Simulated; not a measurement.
# BH2O (doublet): inputs that go wrong at distance O2–H4 = 2.097 Å

2 inputs are run for BH2O (doublet) as typed; the log has to tell whether the result can be used and what must change.

The runs use an electronic-structure code, Gaussian basis; the settings change from run to run.

39 further runs of the same task are left out: 12 for a known fault of the program, 3 for a mislabelled method, 19 that didn't finish, 5 set aside as unsound or not needed.

**1. The system**

The geometry derives from a PBE0/def2-TZVP stationary point (not a proven minimum). One bond is set to the value named and the two fragments are kept rigid.

4 atoms, charge 0, spin multiplicity 2.

Atoms are counted from 1 here; the program's logs count them from 0.

Bond lengths: B1–O2 1.333 Å, B1–H3 1.201 Å. Angles: O2–B1–H3 121.0°.

**2. Input 1**

Contents of in.yaml:

```yaml
crystal:
  periodic: [false, false, false]
  atoms:
    - {symbol: B, position_ang: [0.000000, -0.208986, 0.768185]}
    - {symbol: O, position_ang: [0.000000, 0.190174, -0.503703]}
    - {symbol: H, position_ang: [0.000000, 0.588415, 1.665832]}
    - {symbol: H, position_ang: [0.000000, -1.365561, -1.909797]}
basis:
  gaussian: {orbitals: cc-pVDZ}
magnetization: {spin_polarized: false, initial_magnetization: 1}
correlation: {active_space: {window: {electrons: 2, orbitals: 1}}}
accuracy: high
```

Command:

```bash
$ dft run in.yaml --threads 1 --pin off --events-out ev --progress --plain --max-ram 2393MiB
```

What it wrote:

```text
Functional definition: HF
  name "HF"
  cite "Fock, Z. Phys. 61, 126 (1930) doi:10.1007/BF01340294"
  parent pbe
  exchange = exact_x
  correlation = 0
778 factors; integrals over basis functions are off by at most 3.0e-9 eV
mean field evaluation 1: about -2732.6533 eV, gradient 4.1e1 eV
mean field evaluation 2: about -2732.6556 eV, gradient 4.1e1 eV
mean field evaluation 4: about -2737.0148 eV, gradient 3.0e0 eV
mean field evaluation 8: about -2737.0753 eV, gradient 4.1e-3 eV
mean field -2737.07531999 eV, -100.5856627534 hartree, gradient 3.1e-8 eV, S^2 0.750000; 0 other end points of the search recorded, 0 dependent functions left out
reference -2737.07531999 eV, -100.5856627534 hartree; 8, 7 occupied and 30, 31 virtual orbitals, 778 factors
Error: 2 electrons in 1 orbitals form no window around the highest filled level of the reference
```

Wall time 0.27 s (1 thread of Arm Neoverse V1, shared host).

Diagnosis: The run stopped with an error. The active window can't be built from these electrons and orbitals. Cure: choose counts that fit the spin, the electrons and the basis.

**3. Input 2**

Contents of in.yaml:

```yaml
crystal:
  periodic: [false, false, false]
  atoms:
    - {symbol: B, position_ang: [0.000000, -0.208986, 0.768185]}
    - {symbol: O, position_ang: [0.000000, 0.190174, -0.503703]}
    - {symbol: H, position_ang: [0.000000, 0.588415, 1.665832]}
    - {symbol: H, position_ang: [0.000000, -1.365561, -1.909797]}
basis:
  gaussian: {orbitals: cc-pVDZ}
correlation: {method: fic_mrcisd_q, electrons: all, active_space: {window: {electrons: 3, orbitals: 3}}}
accuracy: high
magnetization: {spin_polarized: true, initial_magnetization: 1}
```

Launched as before.

What it wrote:

```text
Error: invalid value for `correlation.active_space`: it starts from restricted Hartree–Fock orbitals; set hamiltonian.xc: hf without magnetization.spin_polarized
```

Run time: 0.03 s. Hardware: 1 thread of Arm Neoverse V1, shared host.

**Diagnosis.** The run was refused. An active space is asked on unrestricted orbitals. To mend it, drop spin_polarized: true.

**4. Summary**

```tsv
input	level	ended	cause	time
1	CASSCF(2,1)/cc-pVDZ	stopped by an error	the active window can't be built from these electrons and orbitals	0.27 s
2	MRCISD+Q(3,3)/cc-pVDZ	refused	an active space is asked on unrestricted orbitals	0.03 s
```

1 stopped by an error, 1 refused.
